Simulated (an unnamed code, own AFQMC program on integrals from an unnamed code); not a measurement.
# BSiC (doublet): AFQMC on the coupled-cluster ladder, cc-pVDZ, part 2 of 2

unnamed code, Gaussian basis, and an in-house AFQMC program on its integrals; all values are calculated; cc-pVDZ, frozen cores.

## 13. Phaseless AFQMC, single-determinant trial on UHF

It reads the integrals that the CCSD(T) run on this determinant wrote.

Command:

```sh
$ afqmc ham --method phaseless --trial hf --walkers 120 --populations 1 --least-time 40 --time-step 0.005 --steps-per-block 20 --equilibration-blocks 112 --max-blocks 600 --target-error 0.0012000000000000001 --factor-cut 1e-05 --start spin_pure --seed 1491 --taylor-order 6
```

Log:

```text
orbitals 39  electrons 6 5  factors 297 of 453
reference energy -351.32259059 Eh
CCSD correlation -0.26841139 Eh in 15 cycles, weight of the determinant in the CISD state 0.8010
energy of the start -351.327343 Eh
 block  time / (1/Eh)  mean weight  energy / Eh
     1     0.100  1.0011  -351.376937
     2     0.200  0.9996  -351.415505
     3     0.300  1.0012  -351.453208
     4     0.400  1.0021  -351.475541
     5     0.500  1.0016  -351.486324
     6     0.600  1.0009  -351.511219
     7     0.700  1.0022  -351.517094
     8     0.800  1.0004  -351.530823
     9     0.900  1.0004  -351.545801
    10     1.000  1.0031  -351.543898
    18     1.800  0.9989  -351.569962
    35     3.500  0.9998  -351.577740
    52     5.200  0.9998  -351.659151
    69     6.900  0.9988  -351.626064
    86     8.600  0.9989  -351.617001
   103    10.300  1.0012  -351.645112
   120    12.000  0.9982  -351.574772
   137    13.700  0.9999  -351.593563
   154    15.400  0.9989  -351.569842
   171    17.100  1.0006  -351.594027
   188    18.800  0.9982  -351.598956
   205    20.500  1.0037  -351.606912
   222    22.200  1.0001  -351.648979
   239    23.900  1.0013  -351.600487
   256    25.600  1.0008  -351.596920
   273    27.300  0.9988  -351.589642
   290    29.000  1.0004  -351.586529
   307    30.700  1.0003  -351.614275
   324    32.400  0.9989  -351.580908
   341    34.100  1.0002  -351.626448
   358    35.800  1.0016  -351.623844
   375    37.500  1.0023  -351.619588
   392    39.200  0.9981  -351.625146
   409    40.900  1.0002  -351.624027
   426    42.600  1.0004  -351.603328
   443    44.300  1.0016  -351.613225
   460    46.000  1.0002  -351.619750
   477    47.700  1.0005  -351.585250
   494    49.400  1.0004  -351.616054
   511    51.100  0.9998  -351.616084
   528    52.800  0.9995  -351.598537
   545    54.500  0.9995  -351.593716
   562    56.200  0.9993  -351.577686
   579    57.900  1.0005  -351.701983
   596    59.600  1.0014  -351.628625
   613    61.300  0.9998  -351.592854
   630    63.000  0.9978  -351.631676
   647    64.700  0.9999  -351.606471
   664    66.400  0.9994  -351.615062
   681    68.100  1.0008  -351.589891
   698    69.800  1.0004  -351.599895
blocks merged  error / Eh  count
     1  0.000944  600
     2  0.001269  300
     4  0.001639  150
     8  0.002120  75
    16  0.002529  37
    32  0.002676  18
    64  0.002282  9
energy -351.610447 +/- 0.002676 Eh
```

Energy -9567.8077 ± 0.0728 eV. Caveats: constraint bias not in the error; error above the target.

## 14. Free-projection AFQMC, CISD trial on UHF

It reads the integrals that the CCSD(T) run on this determinant wrote.

Command:

```sh
$ afqmc ham --method free --trial cisd --walkers 60 --time-step 0.03 --max-blocks 80 --target-error 0.0004 --factor-cut 1e-05 --seed 1946 --times 0,0.21,0.42,0.81,1.2,1.8,2.4,3 --taylor-order 8
```

Log:

```text
orbitals 39  electrons 6 5  factors 297 of 453
reference energy -351.32259059 Eh
CCSD correlation -0.26841139 Eh in 15 cycles, weight of the determinant in the CISD state 0.8010
repeat  energy at the last time / Eh  error
    10  -351.607832  0.002592
    20  -351.609402  0.002131
    30  -351.609507  0.001769
    40  -351.610035  0.001512
    50  -351.610514  0.001556
    60  -351.610498  0.001383
    70  -351.611023  0.001224
    80  -351.611488  0.001205
time / (1/Eh)  energy / Eh  error  mean overlap
  0.00  -351.591126  0.000349  1.2487
  0.21  -351.597882  0.000384  1.2510
  0.42  -351.602328  0.000414  1.2455
  0.81  -351.606097  0.000525  1.2532
  1.20  -351.608741  0.000633  1.2580
  1.80  -351.609935  0.000689  1.2700
  2.40  -351.610452  0.000844  1.3032
  3.00  -351.611488  0.001205  1.3153
energy -351.611488 +/- 0.001205 Eh
```

Energy -9567.8360 ± 0.0328 eV. The run doesn't count as converged. Caveats: remainder of the start not in the error; start is not spin pure; error above the target.

## 15. CCSD(T) on ROHF

Input file in.yaml:

```yaml
crystal:
  periodic: [false, false, false]
  atoms:
    - {symbol: B, position_ang: [0.000000, 0.000000, -1.472133]}
    - {symbol: C, position_ang: [0.000000, 0.000000, -0.102133]}
    - {symbol: Si, position_ang: [0.000000, 0.000000, 1.574267]}
basis:
  gaussian: {orbitals: cc-pVDZ}
magnetization: {spin_polarized: false, initial_magnetization: 1}
correlation: {method: ccsd_t, electrons: outside_noble_gas, hamiltonian_folder: ham}
```

Command:

```sh
$ dft run in.yaml --threads 1 --pin off --events-out ev --progress --plain --max-ram 1843MiB
```

Log, shortened:

```text
Functional definition: HF
  name "HF"
  cite "Fock, Z. Phys. 61, 126 (1930) doi:10.1007/BF01340294"
  parent pbe
[...]
453 factors; integrals over basis functions are off by at most 8.6e-4 eV
[...]
mean field -9559.78802355 eV, -351.3157300086 hartree, gradient 2.6e-6 eV, S^2 0.750000; 3 other end points of the search recorded, 0 dependent functions left out
[...]
determinant -9559.78802355 eV, -351.3157300086 hartree, with singles and doubles -9567.26792603 eV, -351.5906113544 hartree
determinant -9558.11165924 eV, -351.2541247562 hartree, with singles and doubles -9565.34056110 eV, -351.5197819996 hartree
7 core orbitals not correlated: weight in the atoms' cores, before any rotation towards them, 1.000 or more for the frozen orbitals, at most 0.000 for the correlated occupied ones
reference -9559.78802355 eV, -351.3157300086 hartree; 6, 5 occupied and 33, 34 virtual orbitals, 453 factors
second order -6.91266280 eV of doubles, -0.03058342 eV of singles
cycle   1  -7.48073475 eV  change   -8.3e-4 eV  update   2.3e-3
[...]
cycle   9  -7.48268907 eV  change    4.4e-6 eV  update   7.5e-6
perturbative correction -0.51977849 eV, -0.0191015072 hartree
Total energy: -9567.79049112 eV, -351.6098152672 hartree
```

Wall time 3 s (1 thread of Arm Neoverse V1, shared host); peak memory 0.34 GiB.

From the report: correlation -8.0025 eV; T1 0.034; largest double amplitude 0.07.

This run also writes the integrals to the folder ham.

## 16. CCSDT(Q) on ROHF

Changes to in.yaml since step 15:

```diff
@@ -9,2 +9,2 @@
 magnetization: {spin_polarized: false, initial_magnetization: 1}
-correlation: {method: ccsd_t, electrons: outside_noble_gas, hamiltonian_folder: ham}
+correlation: {method: ccsdt_q, electrons: outside_noble_gas}
```

Same command.

Log, shortened:

```text
Functional definition: HF
  name "HF"
  cite "Fock, Z. Phys. 61, 126 (1930) doi:10.1007/BF01340294"
  parent pbe
[...]
837 factors; integrals over basis functions are off by at most 1.4e-7 eV
[...]
mean field -9559.78807149 eV, -351.3157317704 hartree, gradient 2.6e-6 eV, S^2 0.750000; 3 other end points of the search recorded, 0 dependent functions left out
[...]
determinant -9559.78807149 eV, -351.3157317704 hartree, with singles and doubles -9567.26798204 eV, -351.5906134128 hartree
determinant -9558.11169978 eV, -351.2541262462 hartree, with singles and doubles -9565.34061414 eV, -351.5197839491 hartree
7 core orbitals not correlated: weight in the atoms' cores, before any rotation towards them, 1.000 or more for the frozen orbitals, at most 0.000 for the correlated occupied ones
reference -9559.78807149 eV, -351.3157317704 hartree; 6, 5 occupied and 33, 34 virtual orbitals, 837 factors
second order -6.91268189 eV of doubles, -0.03058351 eV of singles
cycle   1  -7.04867257 eV  change   -1.0e-1 eV  update   1.4e-1
[...]
cycle  24  -8.04027895 eV  change   -5.2e-7 eV  update   1.1e-6
perturbative correction -0.04951371 eV, -0.0018195952 hartree
Total energy: -9567.87786416 eV, -351.6130261672 hartree
```

Wall time 34 s (1 thread of Arm Neoverse V1, shared host); peak memory 0.46 GiB.

From the report: correlation -8.0898 eV; T1 0.036; largest double amplitude 0.10.

## 17. Phaseless AFQMC, CISD trial on ROHF

It reads the integrals that the CCSD(T) run on this determinant wrote.

Command:

```sh
$ afqmc ham --method phaseless --trial cisd --walkers 60 --populations 1 --least-time 40 --time-step 0.005 --steps-per-block 50 --equilibration-blocks 28 --max-blocks 300 --target-error 0.0004 --factor-cut 1e-05 --start spin_pure --seed 9479 --release-times 0.24,0.51,0.99,1.62,2.4 --release-step 0.03 --release-every 4 --taylor-order 6
```

Log:

```text
orbitals 39  electrons 6 5  factors 297 of 453
reference energy -351.31573001 Eh
CCSD correlation -0.27498389 Eh in 15 cycles, weight of the determinant in the CISD state 0.8267
energy of the start -351.590714 Eh
 block  time / (1/Eh)  mean weight  energy / Eh
     1     0.250  1.0007  -351.586414
     2     0.500  0.9993  -351.589324
     3     0.750  0.9992  -351.595104
     4     1.000  1.0016  -351.594683
     5     1.250  0.9982  -351.597929
     6     1.500  0.9996  -351.596617
     7     1.750  1.0003  -351.600549
     8     2.000  0.9992  -351.604929
     9     2.250  1.0003  -351.597387
    10     2.500  0.9993  -351.601417
    17     4.250  0.9982  -351.612943
    25     6.250  1.0000  -351.604200
    33     8.250  1.0012  -351.603142
    41    10.250  1.0006  -351.610593
    49    12.250  0.9992  -351.617944
    57    14.250  1.0031  -351.624763
    65    16.250  0.9988  -351.613663
    73    18.250  0.9998  -351.607586
    81    20.250  1.0003  -351.613198
    89    22.250  0.9990  -351.606906
    97    24.250  1.0001  -351.595017
   105    26.250  0.9977  -351.606871
   113    28.250  1.0001  -351.608589
   121    30.250  1.0020  -351.613575
   129    32.250  1.0005  -351.596175
   137    34.250  1.0025  -351.614506
   145    36.250  0.9997  -351.638523
   153    38.250  1.0015  -351.615545
   161    40.250  1.0003  -351.606922
   169    42.250  1.0004  -351.608623
   177    44.250  1.0012  -351.599484
   185    46.250  0.9986  -351.611728
   193    48.250  0.9982  -351.624591
   201    50.250  1.0004  -351.602451
   209    52.250  0.9987  -351.605226
   217    54.250  0.9996  -351.618936
   225    56.250  1.0020  -351.604287
   233    58.250  0.9984  -351.620915
   241    60.250  1.0018  -351.613831
   249    62.250  0.9990  -351.614234
   257    64.250  0.9998  -351.613965
   265    66.250  1.0006  -351.625203
   273    68.250  0.9983  -351.603402
   281    70.250  1.0004  -351.615635
   289    72.250  1.0005  -351.620469
   297    74.250  1.0006  -351.605905
   305    76.250  0.9973  -351.616554
   313    78.250  0.9998  -351.607117
   321    80.250  0.9985  -351.605658
blocks merged  error / Eh  count
     1  0.000693  300
     2  0.000902  150
     4  0.001013  75
     8  0.001207  37
    16  0.001312  18
    32  0.001347  9
released: time / (1/Eh)  energy / Eh  error  mean overlap
  0.24  -351.611533  0.001018  0.9941
  0.51  -351.611841  0.000932  0.9769
  0.99  -351.611855  0.001005  1.0030
  1.62  -351.612659  0.001706  0.9922
  2.40  -351.612717  0.001569  1.0139
energy -351.612634 +/- 0.001312 Eh
```

Energy -9567.8672 ± 0.0357 eV. The run doesn't count as converged. Caveats: constraint bias not in the error; error above the target.

## 18. Phaseless AFQMC, single-determinant trial on ROHF

It reads the integrals that the CCSD(T) run on this determinant wrote.

Command:

```sh
$ afqmc ham --method phaseless --trial hf --walkers 120 --populations 1 --least-time 40 --time-step 0.005 --steps-per-block 20 --equilibration-blocks 112 --max-blocks 600 --target-error 0.0012000000000000001 --factor-cut 1e-05 --start spin_pure --seed 1491 --taylor-order 6
```

Log:

```text
orbitals 39  electrons 6 5  factors 297 of 453
reference energy -351.31573001 Eh
CCSD correlation -0.27498389 Eh in 15 cycles, weight of the determinant in the CISD state 0.8267
energy of the start -351.315730 Eh
 block  time / (1/Eh)  mean weight  energy / Eh
     1     0.100  1.0013  -351.365883
     2     0.200  0.9995  -351.405868
     3     0.300  1.0009  -351.441449
     4     0.400  1.0022  -351.466236
     5     0.500  1.0015  -351.478228
     6     0.600  1.0011  -351.502746
     7     0.700  1.0021  -351.509160
     8     0.800  1.0005  -351.522760
     9     0.900  1.0003  -351.535656
    10     1.000  1.0033  -351.536707
    18     1.800  0.9988  -351.552068
    35     3.500  0.9997  -351.577560
    52     5.200  0.9997  -351.637368
    69     6.900  0.9984  -351.635859
    86     8.600  0.9999  -351.613708
   103    10.300  1.0007  -351.619584
   120    12.000  0.9915  -351.598917
   137    13.700  0.9992  -351.604775
   154    15.400  0.9990  -351.597030
   171    17.100  1.0002  -351.593299
   188    18.800  0.9981  -351.592070
   205    20.500  1.0030  -351.598267
   222    22.200  1.0016  -351.662509
   239    23.900  1.0024  -351.671462
   256    25.600  1.0013  -351.671272
   273    27.300  0.9987  -351.631275
   290    29.000  1.0015  -351.579674
   307    30.700  1.0011  -351.581171
   324    32.400  0.9985  -351.570624
   341    34.100  0.9991  -351.618506
   358    35.800  1.0009  -351.618631
   375    37.500  1.0019  -351.611720
   392    39.200  0.9977  -351.652354
   409    40.900  0.9995  -351.613686
   426    42.600  1.0000  -351.577409
   443    44.300  1.0022  -351.619003
   460    46.000  1.0014  -351.614444
   477    47.700  1.0014  -351.596408
   494    49.400  0.9997  -351.574001
   511    51.100  1.0001  -351.606764
   528    52.800  0.9997  -351.650677
   545    54.500  0.9998  -351.610481
   562    56.200  1.0006  -351.574898
   579    57.900  0.9998  -351.601101
   596    59.600  1.0011  -351.625969
   613    61.300  1.0000  -351.601967
   630    63.000  0.9987  -351.594168
   647    64.700  1.0014  -351.588378
   664    66.400  1.0005  -351.611003
   681    68.100  1.0007  -351.601212
   698    69.800  1.0009  -351.622313
blocks merged  error / Eh  count
     1  0.001021  600
     2  0.001348  300
     4  0.001782  150
     8  0.002271  75
    16  0.002972  37
    32  0.003195  18
    64  0.003855  9
energy -351.611324 +/- 0.003195 Eh
```

Hardware: 1 thread of Arm Neoverse V1, shared host.

Energy -9567.8316 ± 0.0869 eV. Caveats: constraint bias not in the error; error above the target. The error still grows with block length (0.0809 to 0.1049 eV), so the bar may be too small.

## 19. Free-projection AFQMC, CISD trial on ROHF

It reads the integrals that the CCSD(T) run on this determinant wrote.

Command:

```sh
$ afqmc ham --method free --trial cisd --walkers 60 --time-step 0.03 --max-blocks 80 --target-error 0.0004 --factor-cut 1e-05 --seed 1946 --times 0,0.21,0.42,0.81,1.2,1.8,2.4,3 --taylor-order 8
```

Log:

```text
orbitals 39  electrons 6 5  factors 297 of 453
reference energy -351.31573001 Eh
CCSD correlation -0.27498389 Eh in 15 cycles, weight of the determinant in the CISD state 0.8267
repeat  energy at the last time / Eh  error
    10  -351.608665  0.003701
    20  -351.612902  0.002873
    30  -351.611808  0.002357
    40  -351.611822  0.001926
    50  -351.613104  0.001759
    60  -351.612731  0.001633
    70  -351.612950  0.001416
    80  -351.613030  0.001364
time / (1/Eh)  energy / Eh  error  mean overlap
  0.00  -351.590851  0.000305  1.2099
  0.21  -351.599050  0.000382  1.1950
  0.42  -351.603469  0.000439  1.1912
  0.81  -351.607262  0.000557  1.1990
  1.20  -351.609330  0.000654  1.1995
  1.80  -351.610274  0.000632  1.2116
  2.40  -351.611156  0.000900  1.2376
  3.00  -351.613030  0.001364  1.2421
energy -351.613030 +/- 0.001364 Eh
```

Energy -9567.8780 ± 0.0371 eV. The run doesn't count as converged. Caveats: remainder of the start not in the error; error above the target.

## 20. AFQMC on the ladder

On the UHF determinant, counted from CCSDT(Q) (a yardstick, not exact):

```csv
level,energy (eV),from CCSDT(Q) (kcal/mol),statistical error (kcal/mol)
HF,-9559.9747,+182.57,
MP2,-9566.5563,+30.80,
CCSD,-9567.2786,+14.14,
CCSD(T),-9567.7558,+3.13,
CCSDT(Q),-9567.8917,0.00,
"Phaseless AFQMC, CISD trial, step 0.005, 60 walkers",-9567.8731,+0.43,0.74
"Phaseless AFQMC, single-determinant trial, step 0.005, 120 walkers",-9567.8077,+1.94,1.68
```

On the ROHF determinant, counted from CCSDT(Q) (a yardstick, not exact):

```csv
level,energy (eV),from CCSDT(Q) (kcal/mol),statistical error (kcal/mol)
HF,-9559.7880,+186.56,
MP2,-9566.7313,+26.44,
CCSD,-9567.2707,+14.00,
CCSD(T),-9567.7905,+2.01,
CCSDT(Q),-9567.8779,0.00,
"Phaseless AFQMC, single-determinant trial, step 0.005, 120 walkers",-9567.8316,+1.07,2.00
```

The functionals' totals stand on their own zeros and serve differences with other points: PBE -9579.139 eV; r2SCAN -9583.764 eV; PBE0 -9579.866 eV; B3LYP -9586.141 eV; wB97M-V -9584.426 eV; B2PLYP -9580.381 eV.

## 21. Outcome

This closing draws on all 2 parts.

| quantity | value |
| --- | --- |
| CCSD(T) on UHF from CCSDT(Q) | +3.13 kcal/mol |
| Phaseless AFQMC, CISD trial on UHF from CCSDT(Q) | +0.43 ± 0.74 kcal/mol |
| Phaseless AFQMC, single-determinant trial on UHF from CCSDT(Q) | +1.94 ± 1.68 kcal/mol |
| CCSD(T) on ROHF from CCSDT(Q) | +2.01 kcal/mol |
| Phaseless AFQMC, single-determinant trial on ROHF from CCSDT(Q) | +1.07 ± 2.00 kcal/mol |

In words: On UHF the phaseless walk with the CISD trial lies +0.43 kcal/mol from CCSDT(Q), within three error bars. Error bars are statistical and leave out the constraint, the time step and what remains of the start.
